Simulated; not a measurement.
For fcc Pt, PBEsol (PAW) gives:

| Quantity | Value |
|---|---|
| equilibrium lattice constant a | 3.918 Å |
| bulk modulus B0 | 287 GPa |

**Question.** What does r²SCAN0 (PAW) give for the same quantities?

**Answer.** 
- lattice constant a: 3.912 Å (drops by 0.2 %)
- bulk modulus: about 282 GPa from the fit of energies and 287 GPa from the fit of pressures, so no change from PBEsol is resolved

For comparison: lattice constant a 3.913 Å (measured, static lattice: zero-point anharmonic expansion removed; as tabulated in Mejia-Rodriguez and Trickey (2018), arXiv:1807.09216); bulk modulus 289 GPa (measured, corrected for temperature and zero-point phonon effects; as tabulated in Levämäki et al. (2014), arXiv:1402.3671).

Changes are worked out from the printed values.

Unless a cell is named, each level is at its own relaxed cell (PBEsol 15.04, r²SCAN0 14.96 Å³/atom).

Levels without +SOC leave out spin–orbit coupling, which shifts energies and cells of such heavy elements.

The crystal itself was run without spin with PBEsol, r²SCAN0; a magnetic state was not tried in these runs.

The program's density-functional and Hartree–Fock values are scalar-relativistic unless marked +SOC, with PAW data made under PBE.
